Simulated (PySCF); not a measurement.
**C2H3ClO (acetyl chloride): TPSS/cc-pVDZ**

What is the vertical singlet–triplet gap of C2H3ClO (acetyl chloride) at TPSS/cc-pVDZ? Input form: a Python script.

The results are computed with PySCF 2.14.0.

1 further run of the same task is left out (set aside as unsound or not needed).

**The experiment to reproduce.**

NIST CCCBDB quotes, for the gas: dipole moment 2.72 D.

The runs below are set against these values where they give the same quantity.

## (1) The molecule

The species is C2H3ClO (7 atoms), meant as a singlet with charge 0. SMILES: `CC(=O)Cl`. The coordinates come from a PBE0-D4/def2-TZVP relaxation.

Bond lengths: C1–C2 1.491 Å, C2–O3 1.179 Å, C2–Cl4 1.794 Å, C1–H5 1.089 Å, C1–H6 1.091 Å, C1–H7 1.091 Å. Angles: C1–C2–O3 127.8°, C1–C2–Cl4 111.8°, O3–C2–Cl4 120.4°, C2–C1–H5 109.4°, C2–C1–H6 109.4°, C2–C1–H7 109.4°, H5–C1–H6 110.6°, H5–C1–H7 110.6°, H6–C1–H7 107.3°.

## (2) The energy at TPSS/cc-pVDZ

run.py reads:

```python
from pyscf import gto, dft

mol = gto.M(
    atom='''
C      0.144710     0.666770     0.108700
C      0.017280    -0.815930     0.021550
O      0.681540    -1.630880     0.555040
Cl    -1.337090    -1.306820    -1.047030
H      0.973300     0.921250     0.767410
H     -0.788440     1.089970     0.484050
H      0.308710     1.075650    -0.889730
''',
    spin=0,
    max_memory=1860,
    verbose=3,
    basis='cc-pvdz',
)

mf = dft.RKS(mol, xc='tpss')
mf.grids.level = 5
mf.conv_tol = 1e-10
mf.kernel()
if not mf.converged:
    mf = mf.newton().run(mf.mo_coeff, mf.mo_occ)

e_final = mf.e_tot
print('E = %.10f Eh' % e_final)
```

Launch:

```console
$ OMP_NUM_THREADS=1 python run.py
```

What it wrote:

```text
converged SCF energy = -613.508879690262
E = -613.5088796903 Eh
```

It took 29 s on 1 thread of Arm Neoverse V1, shared host; peak memory 0.42 GiB.

## (3) The triplet at the same level

input.py reads:

```python
from pyscf import gto, dft

mol = gto.M(
    atom='''
C      0.144710     0.666770     0.108700
C      0.017280    -0.815930     0.021550
O      0.681540    -1.630880     0.555040
Cl    -1.337090    -1.306820    -1.047030
H      0.973300     0.921250     0.767410
H     -0.788440     1.089970     0.484050
H      0.308710     1.075650    -0.889730
''',
    max_memory=1860,
    basis='cc-pvdz',
    verbose=4,
    spin=2,
)

mf = dft.UKS(mol, xc='tpss')
mf.conv_tol = 1e-10
mf.grids.level = 5
mf.kernel()
if not mf.converged:
    mf = mf.newton().run(mf.mo_coeff, mf.mo_occ)

e_final = mf.e_tot
print('E = %.10f Eh' % e_final)
```

Launch:

```console
$ OMP_NUM_THREADS=1 python input.py
```

What it wrote:

```text
PySCF version 2.14.0

[INPUT] num. atoms = 7
[INPUT] num. electrons = 40
[INPUT] charge = 0
[INPUT] spin (= nelec alpha-beta = 2S) = 2
[INPUT] symmetry False subgroup None
[INPUT] Mole.unit = angstrom
[INPUT] Symbol           X                Y                Z      unit          X                Y                Z       unit  Magmom
[INPUT]  1 C      0.144710000000   0.666770000000   0.108700000000 AA    0.273462267486   1.260012688076   0.205413229740 Bohr   0.0
[INPUT]  2 C      0.017280000000  -0.815930000000   0.021550000000 AA    0.032654467432  -1.541884236816   0.040723597984 Bohr   0.0
[INPUT]  3 O      0.681540000000  -1.630880000000   0.555040000000 AA    1.287923942936  -3.081916542031   1.048873588179 Bohr   0.0
[INPUT]  4 Cl    -1.337090000000  -1.306820000000  -1.047030000000 AA   -2.526733903895  -2.469531894104  -1.978599944203 Bohr   0.0
[INPUT]  5 H      0.973300000000   0.921250000000   0.767410000000 AA    1.839270437039   1.740910192256   1.450194725252 Bohr   0.0
[INPUT]  6 H     -0.788440000000   1.089970000000   0.484050000000 AA   -1.489935665652   2.059744783992   0.914721930596 Bohr   0.0
[INPUT]  7 H      0.308710000000   1.075650000000  -0.889730000000 AA    0.583377351914   2.032683905888  -1.681346024809 Bohr   0.0

nuclear repulsion = 149.658224771017
number of shells = 29
number of NR pGTOs = 140
number of NR cGTOs = 75
basis = cc-pvdz
ecp = {}

******** <class 'pyscf.dft.uks.UKS'> ********
method = UKS
initial guess = minao
damping factor = 0
level_shift factor = 0
DIIS = <class 'pyscf.scf.diis.CDIIS'>
diis_start_cycle = 1
diis_space = 8
diis_damp = 0
SCF conv_tol = 1e-10
SCF conv_tol_grad = None
SCF max_cycles = 50
direct_scf = True
direct_scf_tol = 1e-13
number electrons alpha = 21  beta = 19
XC library pyscf.dft.libxc version 7.0.0
    S. Lehtola, C. Steigemann, M. J.T. Oliveira, and M. A.L. Marques.,  SoftwareX 7, 1–5 (2018)
XC functionals = tpss
    J. Tao, J. P. Perdew, V. N. Staroverov, and G. E. Scuseria.,  Phys. Rev. Lett. 91, 146401 (2003)
    J. Tao, J. P. Perdew, V. N. Staroverov, and G. E. Scuseria.,  Phys. Rev. Lett. 91, 146401 (2003)
radial grids:
    Treutler-Ahlrichs [JCP 102, 346 (1995); DOI:10.1063/1.469408] (M4) radial grids

becke partition: Becke, JCP 88, 2547 (1988); DOI:10.1063/1.454033
pruning grids: <function nwchem_prune>
grids dens level: 5
symmetrized grids: False
atomic radii adjust function: <function treutler_atomic_radii_adjust>
small_rho_cutoff = 0
Set gradient conv threshold to 1e-05
tot grids = 242608
init E= -613.862667745978
[... the frontier-level lines of each cycle are left out ...]


cycle= 1 E= -613.033866877249  delta_E= 0.829  |g|= 0.697  |ddm|= 2.01


cycle= 2 E= -609.454570049935  delta_E= 3.58  |g|= 2.45  |ddm|=  8.1


cycle= 3 E= -613.214126047719  delta_E= -3.76  |g|= 0.461  |ddm|= 7.97


cycle= 4 E= -613.299962624175  delta_E= -0.0858  |g|= 0.286  |ddm|= 0.558


cycle= 5 E= -613.326744562907  delta_E= -0.0268  |g|= 0.13  |ddm|= 0.22


cycle= 6 E= -613.335056934132  delta_E= -0.00831  |g|= 0.048  |ddm|= 0.183


cycle= 7 E= -613.336338724142  delta_E= -0.00128  |g|= 0.0118  |ddm|= 0.0578


cycle= 8 E= -613.336402934079  delta_E= -6.42e-05  |g|= 0.0024  |ddm|= 0.0116


cycle= 9 E= -613.336405750959  delta_E= -2.82e-06  |g|= 0.000992  |ddm|= 0.00364


cycle= 10 E= -613.336406320516  delta_E= -5.7e-07  |g|= 0.000174  |ddm|= 0.00117


cycle= 11 E= -613.336406336852  delta_E= -1.63e-08  |g|= 4e-05  |ddm|= 0.000255


cycle= 12 E= -613.336406337784  delta_E= -9.31e-10  |g|= 1.35e-05  |ddm|= 5.98e-05


cycle= 13 E= -613.3364063379  delta_E= -1.17e-10  |g|= 3.9e-06  |ddm|= 1.7e-05


cycle= 14 E= -613.336406337904  delta_E= -4.09e-12  |g|= 3.85e-06  |ddm|= 8.61e-06


Extra cycle  E= -613.336406337882  delta_E= 2.22e-11  |g|= 7.2e-06  |ddm|= 1.29e-05
converged SCF energy = -613.336406337882  <S^2> = 2.0050631  2S+1 = 3.0033735
E = -613.3364063379 Eh
```

Run time: 68 s. Hardware: 1 thread of Arm Neoverse V1, shared host; peak memory 0.46 GiB.

## (4) Summary of results

At TPSS/cc-pVDZ:

| quantity | value |
| --- | --- |
| singlet: total energy | -613.50888 Eh |
| singlet: dipole moment | 2.62 D |
| singlet: HOMO energy | -6.90 eV |
| singlet: LUMO energy | -1.74 eV |
| singlet: HOMO–LUMO gap | 5.16 eV |
| triplet: total energy | -613.33641 Eh |
| triplet: dipole moment | 1.68 D |
| triplet: HOMO energy (highest over α and β) | -2.28 eV |
| triplet: ⟨S²⟩ | 2.005 |
| vertical energy of the triplet above the singlet | 4.693 eV |

At this shape the triplet lies 4.69 eV (108 kcal/mol) above the singlet. Mulliken charges (singlet) run from -0.13 on Cl4 to +0.07 on H7. At TPSS/cc-pVDZ: The measured dipole moment is 2.72 D (NIST CCCBDB); the computed value is 0.10 D (4 %) too low. Mulliken charges (triplet) run from -0.17 on C2 to +0.06 on H6; they depend strongly on the basis.
